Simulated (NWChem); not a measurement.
**C2H8Si (dimethylsilane) at TPSSh/6-311G(d,p)**

Aim: the vertical ionisation energy of C2H8Si (dimethylsilane) at TPSSh/6-311G**, from 2 runs. 

The results are computed with NWChem 7.3.0.

1 further run of the same task is left out (it didn't finish).

**Measured values to compare with.**

NIST CCCBDB quotes, for the gas: dipole moment 0.75 D.

How close the calculation comes is told below.

### 1 The system as given

C2H8Si: 11 atoms, total charge 0, spin state singlet. SMILES: `C[SiH2]C`. The shape is that of a PBE0-D4/def2-TZVP optimisation.

Bond lengths: C1–Si2 1.872 Å, Si2–C3 1.872 Å, C1–H4 1.092 Å, C1–H5 1.093 Å, C1–H6 1.093 Å, Si2–H7 1.491 Å, Si2–H8 1.491 Å, C3–H9 1.093 Å, C3–H10 1.092 Å, C3–H11 1.093 Å. Some angles: C1–Si2–C3 111.5°, C1–Si2–H7 109.5°, C1–Si2–H8 109.5°, C3–Si2–H7 109.5°, C3–Si2–H8 109.5°, Si2–C1–H4 111.0°, Si2–C1–H5 110.9°, Si2–C1–H6 110.9°, Si2–C3–H9 110.9°, Si2–C3–H10 111.0°.

### 2 A single-point energy at TPSSh/6-311G(d,p)

mymol.nw

```
start mymol
memory 2200 mb

geometry noautosym nocenter noautoz
C       -1.050200       0.967200      -0.661200
Si      -0.309200      -0.653200      -0.087600
C        1.346600      -0.392300       0.745700
H       -2.015800       0.806900      -1.146100
H       -0.391700       1.464600      -1.377800
H       -1.204900       1.644900       0.182100
H       -0.139900      -1.564200      -1.256100
H       -1.245100      -1.319300       0.863300
H        2.058200       0.075200       0.060400
H        1.772600      -1.342000       1.077400
H        1.244800       0.255200       1.620300
end

basis "ao basis" spherical bse
C library 6-311G**
Si library 6-311G**
H library 6-311G**
end

dft
xc xctpssh
grid fine
convergence energy 1e-08
maxiter 100
mulliken
noprint "final vectors analysis"
end

task dft energy
```

Launch:

```bash
$ nwchem mymol.nw > mymol.out
```

The program printed:

```text
[...]
          Wavefunction type:  closed shell.
          No. of atoms     :    11
          No. of electrons :    34
[...]
          Charge           :     0
          Spin multiplicity:     1
[...]
          AO basis - number of functions:   110
[...]
              XC Information
              --------------
                  TPSS hybrid Method XC Functional
                     Hartree-Fock (Exact) Exchange  0.100
                  TPSS metaGGA Exchange Functional  0.900
             TPSS03 metaGGA Correlation Functional  1.000
[...]
 d= 0,ls=0.0,diis     1   -370.5617188600 -4.85D+02  3.27D-03  4.55D-01     4.5
[...]
 d= 0,ls=0.0,diis     8   -370.5928112493 -4.40D-10  7.43D-08  1.11D-10    29.4
         Total DFT energy =     -370.592811249331
      One electron energy =     -735.436473589894
           Coulomb energy =      285.532122058033
    Exchange-Corr. energy =      -34.846972207068
 Nuclear repulsion energy =      114.158512489598
[...]
      Total Density - Mulliken Population Analysis
     ---------------------------------------------
    Atom       Charge   Shell Charges
 -----------   ------   -------------------------------------------------------
    1 C    6     6.62   1.10  0.89  0.64  0.73  1.57  0.55  1.10  0.03
    2 Si  14    13.31   0.79  1.18  0.95  1.03  0.80  0.40  1.97  3.90  0.67  1.29  0.16  0.17
    3 C    6     6.62   1.10  0.89  0.64  0.73  1.57  0.55  1.10  0.03
    4 H    1     0.86   0.27  0.47  0.09  0.02
    5 H    1     0.87   0.27  0.48  0.10  0.02
    6 H    1     0.87   0.27  0.48  0.10  0.02
    7 H    1     1.13   0.25  0.62  0.25  0.01
    8 H    1     1.13   0.25  0.62  0.25  0.01
    9 H    1     0.87   0.27  0.48  0.10  0.02
   10 H    1     0.86   0.27  0.47  0.09  0.02
[...]
```

Run time: 30 s. Hardware: 1 thread of Intel Xeon Platinum 8375C at 2.90GHz (Ice Lake), shared host; peak memory 0.12 GiB.

### 3 The doublet cation, same level

calc.nw

```
start calc
title "C2H8Si"
memory stack 880 mb heap 220 mb global 1100 mb
charge 1
geometry units bohr noautosym nocenter noautoz
 C  -1.98459038  1.82774311 -1.24948691
 Si -0.58430332 -1.23436910 -0.16554001
 C   2.54470520 -0.74133956  1.40916877
 H  -3.80930992  1.52482001 -2.16581511
 H  -0.74020572  2.76769288 -2.60366465
 H  -2.27693101  3.10841050  0.34411913
 H  -0.26437268 -2.95590960 -2.37368499
 H  -2.35289800 -2.49311568  1.63140056
 H   3.88943431  0.14210740  0.11413946
 H   3.34972853 -2.53601246  2.03599093
 H   2.35233108  0.48225811  3.06192324
end
basis "ao basis" spherical bse
 C library 6-311G**
 Si library 6-311G**
 H library 6-311G**
end
dft
 xc xctpssh
 mult 2
 grid fine
 convergence energy 1e-08
 maxiter 100
 mulliken
 noprint "final vectors analysis"
end
task dft energy
```

Launch:

```bash
$ nwchem calc.nw > calc.out
```

The program printed:

```text
[...]
          Wavefunction type:  spin polarized.
          No. of atoms     :    11
          No. of electrons :    33
[...]
          Charge           :     1
          Spin multiplicity:     2
[...]
          AO basis - number of functions:   110
[...]
              XC Information
              --------------
                  TPSS hybrid Method XC Functional
                     Hartree-Fock (Exact) Exchange  0.100
                  TPSS metaGGA Exchange Functional  0.900
             TPSS03 metaGGA Correlation Functional  1.000
[...]
 d= 0,ls=0.0,diis     1   -370.0462416859 -4.84D+02  5.06D-03  4.99D-01     7.4
[...]
 d= 0,ls=0.5,diis    28   -370.1946926727 -8.60D-09  2.72D-08  2.86D-09   172.1
[...]
         Total DFT energy =     -370.194692678258
      One electron energy =     -726.913647197301
           Coulomb energy =      277.087328680811
    Exchange-Corr. energy =      -34.526878439532
 Nuclear repulsion energy =      114.158504277764
[...]
      Total Density - Mulliken Population Analysis
     ---------------------------------------------
    Atom       Charge   Shell Charges
 -----------   ------   -------------------------------------------------------
    1 C    6     6.52   1.10  0.89  0.63  0.77  1.56  0.56  0.98  0.03
    2 Si  14    13.31   0.79  1.18  0.95  1.03  0.87  0.42  1.97  3.90  0.64  1.30  0.08  0.17
    3 C    6     6.52   1.10  0.89  0.63  0.77  1.56  0.56  0.98  0.03
    4 H    1     0.75   0.26  0.44  0.03  0.03
    5 H    1     0.78   0.27  0.45  0.04  0.02
    6 H    1     0.78   0.27  0.45  0.04  0.02
    7 H    1     1.01   0.24  0.59  0.16  0.01
    8 H    1     1.01   0.24  0.59  0.16  0.01
    9 H    1     0.78   0.27  0.45  0.04  0.02
   10 H    1     0.75   0.26  0.44  0.03  0.03
[...]
      <S2> =      0.7570 (Exact =     0.7500)
[...]
```

Run time: 3 min. Hardware: 1 thread of Intel Xeon Platinum 8375C at 2.90GHz (Ice Lake), shared host; peak memory 0.12 GiB.

### 4 Results

Level: TPSSh/6-311G**.

```
                                          quantity          value
                      singlet C2H8Si: total energy  -370.59281 Eh
                     singlet C2H8Si: dipole moment         0.76 D
                      doublet cation: total energy  -370.19469 Eh
                              doublet cation: ⟨S²⟩          0.757
vertical ionisation energy (to the doublet cation)      10.833 eV
```

What this shows: The vertical ionisation energy comes to 10.83 eV (1045 kJ/mol). At TPSSh/6-311G**: Experiment gives 0.75 D for the dipole moment (NIST CCCBDB), so the computed value is 0.01 D (1.6 %) too high.
